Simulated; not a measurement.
Tetradymite Bi2Se3 was calculated with r²SCAN-D4 (plane waves, PAW).

Run with plane-wave cutoff 560 eV, 10×10×10 k mesh, Fermi–Dirac smearing 0.01 eV, scalar-relativistic PAW data made under PBE.

The cell is scaled about its equilibrium volume:

Shape and atoms are relaxed at each volume.

```csv
V (Å³/atom),P (GPa),direct gap at Γ (eV),c (Å),a (Å)
28.132,1.44,0.518,28.727,4.118
28.718,0.64,0.595,29.095,4.135
29.304,0.01,0.679,29.492,4.149
29.890,-0.46,0.768,29.918,4.160
30.476,-0.79,0.865,30.403,4.167
```

A straight line through the gaps at Γ against ln V gives a volume deformation potential dE_g(Γ)/d ln V of 4.3 eV: without spin–orbit coupling, the gap at Γ narrows under compression.

Measured, for comparison: band gap 0.3 eV (temperature not stated, not corrected to a static lattice; as tabulated in Park and Ryu (2016), arXiv:1610.06451).

Spin–orbit coupling is not included. In Bi2Se3 it inverts the band edges at Γ, which makes the crystal a topological insulator. The gaps above are those of the uninverted bands, and with the inversion the gap at Γ can change with volume in the opposite direction. They are therefore not directly comparable with the measured gap.

The program is an electronic-structure code.
